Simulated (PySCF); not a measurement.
**CH2O− (SMILES [CH2][O-]): UB2PLYP/STO-3G**

What is the vertical ionisation energy of CH2O− at UB2PLYP/STO-3G? 

The calculation is run with PySCF 2.14.0.

13 further runs of the same task are left out: 3 that didn't finish, 10 set aside as unsound or not needed.

**1. The structure to begin with**

CH2O− has 4 atoms, charge -1, and is taken as a doublet. As SMILES, `[CH2][O-]`. Geometry: relaxed at GFN2-xTB.

Bond lengths: C1–O2 1.311 Å, C1–H3 1.124 Å, C1–H4 1.124 Å. Angles: O2–C1–H3 118.5°, O2–C1–H4 118.5°, H3–C1–H4 110.3°.

**2. The energy at UB2PLYP/STO-3G**

run.py

```python
from pyscf import gto, dft, mp

molecule = gto.M(
    atom='''
C    0.036110  -0.032540  -0.180550
O    1.007360   0.694860   0.314680
H   -0.979250   0.436130  -0.296840
H   -0.064230  -1.098450   0.162710
''',
    verbose=4,
    max_memory=1860,
    charge=-1,
    spin=1,
    basis='sto-3g',
)

myscf = dft.UKS(molecule, xc='0.53*HF + 0.47*B88, 0.73*LYP')
myscf.conv_tol = 1e-10
myscf.grids.level = 5
myscf.kernel()
if not myscf.converged:
    myscf = myscf.newton().run(myscf.mo_coeff, myscf.mo_occ)

pt = mp.MP2(myscf, frozen=2).run()
e_tot = myscf.e_tot + 0.27 * pt.e_corr
print('PT2 part  %.8f' % (0.27 * pt.e_corr))
print('Final energy', e_tot)
```

Run with:

```console
OMP_NUM_THREADS=1 python run.py
```

Output:

```text
PySCF version 2.14.0

[INPUT] num. atoms = 4
[INPUT] num. electrons = 17
[INPUT] charge = -1
[INPUT] spin (= nelec alpha-beta = 2S) = 1
[INPUT] symmetry False subgroup None
[INPUT] Mole.unit = angstrom
[INPUT] Symbol           X                Y                Z      unit          X                Y                Z       unit  Magmom
[INPUT]  1 C      0.036110000000  -0.032540000000  -0.180550000000 AA    0.068238010358  -0.061491688093  -0.341190051790 Bohr   0.0
[INPUT]  2 O      1.007360000000   0.694860000000   0.314680000000 AA    1.903634508842   1.313095094915   0.594659016878 Bohr   0.0
[INPUT]  3 H     -0.979250000000   0.436130000000  -0.296840000000 AA   -1.850514307480   0.824166254707  -0.560946302816 Bohr   0.0
[INPUT]  4 H     -0.064230000000  -1.098450000000   0.162710000000 AA   -0.121377108981  -2.075769661528   0.307477337728 Bohr   0.0

nuclear repulsion = 29.3577171283819
number of shells = 8
number of NR pGTOs = 36
number of NR cGTOs = 12
basis = sto-3g
ecp = {}

******** <class 'pyscf.dft.uks.UKS'> ********
method = UKS
initial guess = minao
damping factor = 0
level_shift factor = 0
DIIS = <class 'pyscf.scf.diis.CDIIS'>
diis_start_cycle = 1
diis_space = 8
diis_damp = 0
SCF conv_tol = 1e-10
SCF conv_tol_grad = None
SCF max_cycles = 50
direct_scf = True
direct_scf_tol = 1e-13
number electrons alpha = 9  beta = 8
XC library pyscf.dft.libxc version 7.0.0
    S. Lehtola, C. Steigemann, M. J.T. Oliveira, and M. A.L. Marques.,  SoftwareX 7, 1–5 (2018)
XC functionals = 0.53*HF + 0.47*B88, 0.73*LYP
    A. D. Becke.,  Phys. Rev. A 38, 3098 (1988)
    C. Lee, W. Yang, and R. G. Parr.,  Phys. Rev. B 37, 785 (1988)
    B. Miehlich, A. Savin, H. Stoll, and H. Preuss.,  Chem. Phys. Lett. 157, 200 (1989)
radial grids:
    Treutler-Ahlrichs [JCP 102, 346 (1995); DOI:10.1063/1.469408] (M4) radial grids

becke partition: Becke, JCP 88, 2547 (1988); DOI:10.1063/1.454033
pruning grids: <function nwchem_prune>
grids dens level: 5
symmetrized grids: False
atomic radii adjust function: <function treutler_atomic_radii_adjust>
small_rho_cutoff = 0
Set gradient conv threshold to 1e-05
tot grids = 133040
init E= -112.675415440819
[... the frontier-level lines of each cycle are left out ...]

cycle= 1 E= -112.403100146692  delta_E= 0.272  |g|= 0.38  |ddm|= 1.85
cycle= 2 E= -112.437967784736  delta_E= -0.0349  |g|= 0.41  |ddm|= 1.16
cycle= 3 E= -112.536083938625  delta_E= -0.0981  |g|= 0.0289  |ddm|= 0.559
cycle= 4 E= -112.537856353474  delta_E= -0.00177  |g|= 0.0201  |ddm|= 0.0901
cycle= 5 E= -112.538506644347  delta_E= -0.00065  |g|= 0.00844  |ddm|= 0.0544
cycle= 6 E= -112.538675573461  delta_E= -0.000169  |g|= 0.00129  |ddm|= 0.0427
cycle= 7 E= -112.538677589302  delta_E= -2.02e-06  |g|= 0.000246  |ddm|= 0.00371
cycle= 8 E= -112.53867770262  delta_E= -1.13e-07  |g|= 5.99e-05  |ddm|= 0.000813
cycle= 9 E= -112.538677711167  delta_E= -8.55e-09  |g|= 1.23e-05  |ddm|= 0.000261
cycle= 10 E= -112.538677711487  delta_E= -3.2e-10  |g|= 2.66e-06  |ddm|= 5.54e-05
cycle= 11 E= -112.538677711502  delta_E= -1.51e-11  |g|= 3.56e-07  |ddm|= 1.29e-05
Extra cycle  E= -112.538677711502  delta_E= -1.99e-13  |g|= 1.79e-07  |ddm|= 8.97e-07
converged SCF energy = -112.538677711502  <S^2> = 0.75224281  2S+1 = 2.0022416

******** <class 'pyscf.mp.ump2.UMP2'> ********
nocc = (np.int64(7), np.int64(6)), nmo = (10, 10)
frozen orbitals 2
E(UMP2) = -112.633976781533  E_corr = -0.0952990700311957
E(SCS-UMP2) = -112.635662825703  E_corr = -0.0969851142010153
E_corr(same-spin) = -0.020046657503561
E_corr(oppo-spin) = -0.0752524125276347
PT2 part  -0.02573075
Final energy -112.5644084604104
```

Run time: 4.5 s. Hardware: 1 thread of Arm Neoverse N1, shared host; peak memory 0.17 GiB.

**3. Singlet neutral CH2O**

mol.xyz

```xyz
4
CH2O
C      0.036110    -0.032540    -0.180550
O      1.007360     0.694860     0.314680
H     -0.979250     0.436130    -0.296840
H     -0.064230    -1.098450     0.162710
```

calc.py

```python
from pyscf import gto, dft, mp

mol = gto.M(
    atom='mol.xyz',
    max_memory=1860,
    verbose=3,
    basis='sto-3g',
)

mf = dft.RKS(mol)
mf.xc = '0.53*HF + 0.47*B88, 0.73*LYP'
mf.conv_tol = 1e-10
mf.grids.level = 5
mf.kernel()
if not mf.converged:
    mf = mf.newton().run(mf.mo_coeff, mf.mo_occ)

pt = mp.MP2(mf, frozen=2).run()
e_final = mf.e_tot + 0.27 * pt.e_corr
print('PT2 part  %.8f' % (0.27 * pt.e_corr))
print('E(%s) = %.9f' % ('B2PLYP', e_final))
```

Run with:

```console
OMP_NUM_THREADS=1 python calc.py
```

Output:

```text
converged SCF energy = -112.7310897251
E(RMP2) = -112.915440036726  E_corr = -0.184350311625449
E(SCS-RMP2) = -112.923765926023  E_corr = -0.192676200922703
PT2 part  -0.04977458
E(B2PLYP) = -112.780864309
```

Wall time 2.6 s (1 thread of Arm Neoverse N1, shared host); peak memory 0.17 GiB.

**4. Outcome**

At UB2PLYP/STO-3G, 2 core orbitals frozen:

| quantity | value |
| --- | --- |
| doublet CH2O−: total energy | -112.56441 Eh |
| doublet CH2O−: HOMO energy (SCF part's orbitals) (highest over α and β) | 7.65 eV |
| doublet CH2O−: LUMO energy (SCF part's orbitals) (lowest over α and β) | 16.80 eV |
| doublet CH2O−: ⟨S²⟩ | 0.752 |
| singlet neutral CH2O: total energy | -112.78086 Eh |
| singlet neutral CH2O: dipole moment (SCF part) | 1.42 D |
| singlet neutral CH2O: HOMO energy (SCF part's orbitals) | -6.57 eV |
| singlet neutral CH2O: LUMO energy (SCF part's orbitals) | 2.93 eV |
| singlet neutral CH2O: HOMO–LUMO gap (SCF part's orbitals) | 9.50 eV |
| vertical detachment energy (to the singlet neutral) | -5.890 eV |

The species is unbound against losing an electron at this level, by 5.89 eV (−136 kcal/mol); missing correlation or diffuse functions can give that sign where the real anion is bound. In a minimal basis such a difference can be off by several eV, whatever the method. The HOMO (doublet CH2O−) lies at positive energy, 7.65 eV; only total energies tell whether the electron is bound.
